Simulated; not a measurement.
We consider fluorite CdF₂, described by RPBE (PAW).

Settings: plane-wave cutoff 520 eV, 12×12×12 k mesh, Fermi–Dirac smearing 0.01 eV, scalar-relativistic PAW data made under PBE.

Computed at the level's own relaxed cell.

Give the computed pressure derivative B′ of the bulk modulus, band gap, volume per atom and smallest direct gap on the k points sampled.


- pressure derivative B′ of the bulk modulus: 4.8
- band gap: 2.93 eV
- volume per atom: 14.43 Å³/atom
- smallest direct gap on the k points sampled: 3.55 eV

Measured, for comparison: band gap 7.8 eV (temperature not stated, not corrected to a static lattice, indirect W–Γ; as tabulated in Cappellini et al. (2013), arXiv:1302.2571).

Note: the cell is over a tenth larger than the published one: RPBE's own overestimate, for the same fluorite phase.

Spin–orbit coupling is not included.

Static lattice: no zero-point or thermal effects.

The result took very roughly 40 core-seconds.

The program is a quantum-chemistry and plane-wave code.
